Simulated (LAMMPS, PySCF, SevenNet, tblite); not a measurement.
## Ladder of methods for the cohesive energy of rock-salt NaCl

Reference value: 3.34 eV/atom (measured, static lattice: zero-point vibration energy added; as tabulated in Mejia-Rodriguez and Trickey (2018), arXiv:1807.09216).

Question: What do EIM, GFN2-xTB, SevenNet-l3i5, PBE, PBE0, Hartree–Fock, MP2, CCSD, CCSD(T) give, and how far is each from the reference?

Answer: 
```csv
level (code),value (eV/atom),cell (Å³/atom),error (eV/atom)
EIM (LAMMPS),3.31,22.32,-0.03
GFN2-xTB (tblite),3.56,21.47,+0.22
SevenNet-l3i5,2.93,23.04,-0.41
PBE (PySCF),3.11 ± 0.04,23.13,-0.23
PBE0 (PySCF),3.12 ± 0.04,22.65,-0.22
Hartree–Fock (PySCF),2.60 ± 0.04,23.85,-0.74
MP2 (PySCF),3.45 ± 0.1,22.20,+0.11
CCSD (PySCF),3.30 ± 0.1,22.26,-0.04
CCSD(T) (PySCF),3.35 ± 0.1,22.05,+0.01
```

Leaving aside GFN2-xTB (doubt noted below), SevenNet-l3i5 (doubt noted below): Once the reference is moved by up to 0.03 eV/atom (a margin picked here for doubts on the reference and the settings) and values within 0.03 eV/atom count as equal, the nearest can be CCSD(T) (+0.01 eV/atom), EIM (-0.03 eV/atom) or CCSD (-0.04 eV/atom), going by the central values alone. The bars of ±0.1 eV/atom on MP2, CCSD and CCSD(T) are too wide to rank these three against each other, and MP2 may be as near. Farthest off among them: Hartree–Fock (-0.74 eV/atom). Within 0.5 eV/atom: EIM, PBE, PBE0, MP2, CCSD, CCSD(T).

A ± on a computed value is a rough bar: the spread of its extrapolation, a floor set from checks against published values, or a statistical error. GFN2-xTB: the free atoms are run in the same model without spin. GFN2-xTB: the method was fitted mainly to molecules. GFN2-xTB: the run uses a supercell at the zone centre in place of a k mesh. SevenNet-l3i5: free atoms can lie outside what these potentials were trained on. Each level is taken at its own relaxed cell.

Empirical potentials (EIM) are fitted to chosen data: where that held the value shown, agreement is built in, and what lay outside the fit can be far off. Machine-learned potentials (SevenNet-l3i5) are trained on DFT data: a solid inside that data is no test of them.

Differences are worked out from the printed values.
